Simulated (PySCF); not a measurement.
Calculation: TPSSh-D3(BJ)/def2-TZVP in PySCF.

```python
import json, numpy as np
from pyscf import gto, dft
from fastk import lowrank_exchange
atoms = """
N     -0.001181     0.428539    -0.000001
H      0.807129    -0.211977    -0.000003
H     -0.805943    -0.216429     0.000003
"""
def scf(charge, spin, dm0=None):
    mol = gto.M(atom=atoms, basis='def2-tzvp', ecp={}, charge=charge, spin=spin, verbose=4, max_memory=3780)
    mf = dft.KS(mol, xc='tpssh').density_fit(auxbasis="def2-universal-jkfit")
    mf.disp = 'd3bj'
    mf.grids.level = 3
    mf.conv_tol = 1e-8
    mf.max_cycle = 60
    mf.kernel(dm0)
    if not mf.converged:
        mf = mf.newton().run(mf.mo_coeff, mf.mo_occ).undo_soscf()
    return mf
mf = scf(0, 1)
lowrank_exchange(mf)  # same exchange matrices as the stock routine, built faster for response steps
mo, _, stable, _ = mf.stability(return_status=True)
if not stable:
    mf.kernel(mf.make_rdm1(mo, mf.mo_occ))
e, occ = np.ravel(mf.mo_energy), np.ravel(mf.mo_occ)
ev = 27.211386245988
occupied, empty = np.sort(e[occ > 0]) * ev, np.sort(e[occ == 0]) * ev
print("highest occupied levels (eV):", np.round(occupied[-6:], 3))
print("lowest empty levels (eV):", np.round(empty[:6], 3))
res = dict(converged=bool(mf.converged), energy=mf.e_tot, dispersion=float(mf.get_dispersion()) if mf.do_disp() else 0.0, nlc=bool(mf.do_nlc()), nao=mf.mol.nao, cycles=mf.cycles,
           occupied=occupied[-8:].tolist(), empty=empty[:8].tolist(), dipole=mf.dip_moment().tolist(), s2=float(mf.spin_square()[0]),
           mulliken=mf.mulliken_pop(verbose=3)[1].tolist(), meta_lowdin=mf.mulliken_meta(verbose=3)[1].tolist())
res["spin_pop"] = mf.mulliken_spin_pop(verbose=3)[1].tolist()
json.dump(res, open("result.json", "w"))
```

Output (fastk is a local helper that only speeds up exchange builds; the second block of atomic charges is the meta-Löwdin one):

```
nuclear repulsion = 7.51153215081072
number of shells = 19
number of NR pGTOs = 62
number of NR cGTOs = 43
basis = def2-tzvp
ecp = {}

******** <class 'pyscf.df.df_jk.DFUKS'> ********
method = DFUKS
initial guess = minao
damping factor = 0
level_shift factor = 0
DIIS = <class 'pyscf.scf.diis.CDIIS'>
diis_start_cycle = 1
diis_space = 8
diis_damp = 0
SCF conv_tol = 1e-08
SCF conv_tol_grad = None
SCF max_cycles = 60
direct_scf = False
number electrons alpha = 5  beta = 4
XC library pyscf.dft.libxc version 7.1.2
    S. Lehtola, C. Steigemann, M. J. T. Oliveira, and M. A. L. Marques,  SoftwareX 7, 1–5 (2018)
XC functionals = tpssh
    V. N. Staroverov, G. E. Scuseria, J. Tao, and J. P. Perdew,  J. Chem. Phys. 119, 12129 (2003)
radial grids:
    Treutler-Ahlrichs [JCP 102, 346 (1995); DOI:10.1063/1.469408] (M4) radial grids

becke partition: Becke, JCP 88, 2547 (1988); DOI:10.1063/1.454033
grids dens level: 3
symmetrized grids: False
small_rho_cutoff = 0
tot grids = 33520
******** <class 'pyscf.df.df.DF'> ********
auxbasis = def2-universal-jkfit
Calc dispersion correction with DFTD3.
Parameters: xc=tpssh, version=d3bj, atm=False
init E= -55.7566724561086
  alpha nocc = 5  HOMO = -0.261574619744508  LUMO = 0.0220302740911258
  beta  nocc = 4  HOMO = -0.342384423465056  LUMO = -0.26157461974449

WARN: HOMO -0.261574619744508 >= LUMO -0.26157461974449

cycle= 1 E= -55.8929017077186  delta_E= -0.136  |g|= 0.152  |ddm|= 0.733
  alpha nocc = 5  HOMO = -0.26456532189118  LUMO = 0.0376929433140702
  beta  nocc = 4  HOMO = -0.248567265276417  LUMO = -0.0986863851942346
  HOMO = -0.248567265276  LUMO = -0.0986863851942  gap/eV = 4.07847
cycle= 2 E= -55.8947503163848  delta_E= -0.00185  |g|= 0.144  |ddm|= 0.228
  alpha nocc = 5  HOMO = -0.30993856615158  LUMO = 0.0334912608890221
  beta  nocc = 4  HOMO = -0.295914024562485  LUMO = -0.133940296167065
  HOMO = -0.295914024562  LUMO = -0.133940296167  gap/eV = 4.40753
cycle= 3 E= -55.9038996467219  delta_E= -0.00915  |g|= 0.0318  |ddm|= 0.126
  alpha nocc = 5  HOMO = -0.301697198129618  LUMO = 0.0370499301437945
  beta  nocc = 4  HOMO = -0.288688806594777  LUMO = -0.120785556969263
  HOMO = -0.288688806595  LUMO = -0.120785556969  gap/eV = 4.56888
cycle= 4 E= -55.9043292165681  delta_E= -0.00043  |g|= 0.00516  |ddm|= 0.0204
  alpha nocc = 5  HOMO = -0.303438274824393  LUMO = 0.0362966097609032
  beta  nocc = 4  HOMO = -0.288665605145844  LUMO = -0.120500937454157
  HOMO = -0.288665605146  LUMO = -0.120500937454  gap/eV = 4.57599
cycle= 5 E= -55.9043450177086  delta_E= -1.58e-05  |g|= 0.00103  |ddm|= 0.00396
  alpha nocc = 5  HOMO = -0.303302272670942  LUMO = 0.0363886817407391
  beta  nocc = 4  HOMO = -0.288357935923766  LUMO = -0.120100454575141
  HOMO = -0.288357935924  LUMO = -0.120100454575  gap/eV = 4.57852
cycle= 6 E= -55.9043462251314  delta_E= -1.21e-06  |g|= 0.000274  |ddm|= 0.00143
  alpha nocc = 5  HOMO = -0.303360239667448  LUMO = 0.0363627237390816
  beta  nocc = 4  HOMO = -0.28838514804541  LUMO = -0.120137560657927
  HOMO = -0.288385148045  LUMO = -0.120137560658  gap/eV = 4.57825
cycle= 7 E= -55.904346323886  delta_E= -9.88e-08  |g|= 2.84e-05  |ddm|= 0.000523
  alpha nocc = 5  HOMO = -0.303355704672737  LUMO = 0.0363601215746208
  beta  nocc = 4  HOMO = -0.28837890784428  LUMO = -0.120135202347466
  HOMO = -0.288378907844  LUMO = -0.120135202347  gap/eV = 4.57814
cycle= 8 E= -55.9043463249976  delta_E= -1.11e-09  |g|= 2.12e-06  |ddm|= 6.65e-05
  alpha nocc = 5  HOMO = -0.303355720679926  LUMO = 0.0363601582685256
  beta  nocc = 4  HOMO = -0.288378794421451  LUMO = -0.120135150720564
  HOMO = -0.288378794421  LUMO = -0.120135150721  gap/eV = 4.57814
Extra cycle  E= -55.9043463250019  delta_E= -4.23e-12  |g|= 6.1e-07  |ddm|= 2.8e-06
converged SCF energy = -55.9043463250019  <S^2> = 0.75379472  2S+1 = 2.0037911
uhf_internal: lowest eigs of H = [0.16014324 0.46342086 0.52885972]
<class 'pyscf.df.df_jk.DFUKS'> wavefunction is stable in the internal stability analysis
highest occupied levels (eV): [-21.294 -12.338 -12.014  -8.467  -8.255  -7.847]
lowest empty levels (eV): [-3.269  0.746  0.989  2.634  2.782  8.185]
Calc dispersion correction with DFTD3.
Parameters: xc=tpssh, version=d3bj, atm=False
Dipole moment(X, Y, Z, Debye):  0.00530, -1.92083,  0.00000
 ** Mulliken atomic charges   ( Nelec_alpha | Nelec_beta ) **
charge of  0N =     -0.44430  (     4.25197      3.19233 )
charge of  1H =      0.22215  (     0.37401      0.40384 )
charge of  2H =      0.22215  (     0.37401      0.40384 )
 ** Mulliken pop alpha/beta on meta-lowdin orthogonal AOs **
 ** Mulliken atomic charges   ( Nelec_alpha | Nelec_beta ) **
charge of  0N =     -0.42820  (     4.23982      3.18838 )
charge of  1H =      0.21410  (     0.38009      0.40581 )
charge of  2H =      0.21410  (     0.38009      0.40581 )
 ** Mulliken Spin Density (per atom)  **
spin density of  0 N =      1.05965
spin density of  1 H =     -0.02983
spin density of  2 H =     -0.02982
```

Cost: about 16 core-seconds (a rough figure).
